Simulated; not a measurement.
AlAg (R-3m)

Level of theory: DFT PBEsol, scalar-relativistic, plane waves, PAW.

Cutoff 420 eV; k points 18×18×18 on the computed 4-atom cell (Γ-centred); Gaussian smearing, width 0.10 eV; no spin polarisation.

The structure is relaxed at this level of theory with its symmetry kept. Whether it is the stable form of this composition wasn't checked.

```xyz
4
Lattice="1.4586 0.8421 8.8512 -1.4586 0.8421 8.8512 0.0000 -1.6842 8.8512" Properties=species:S:1:pos:R:3 pbc="T T T"
Al    0.0000    0.0000    9.9718
Al    0.0000    0.0000   16.5816
Ag    0.0000    0.0000   23.3004
Ag    0.0000    0.0000    3.2531
```

| Property | Result |
| --- | --- |
| Space group | R-3m (No. 166) |
| Volume per atom | 16.31 Å³ |
| Formation energy from the elements' standard states (uncorrected) | -0.060 eV/atom |
| Kohn–Sham band gap | none (metal) |
| Density of states at the Fermi level | 1.02 states/eV per cell |
| Löwdin character within 0.5 eV of the Fermi level | Al 3p 50 %, Al 3s 17 %, Ag 5s 13 %, Ag 4d 9 %, unprojected 12 % |
| Bulk modulus | 103 GPa |
| Its pressure derivative | 5.1 |
| Bader charges (e) | Al (2 in the cell) 0.47, Ag (2 in the cell) -0.47 |

Time and hardware: 11 of the runs behind this took 0.42 s to 4.5 min of wall time each (median 2.5 min), on 1 to 4 threads of Arm Neoverse V2 or Intel Xeon Platinum 8375C (Ice Lake), where recorded. Some hosts were shared, so the times are rough. The program was a development build.
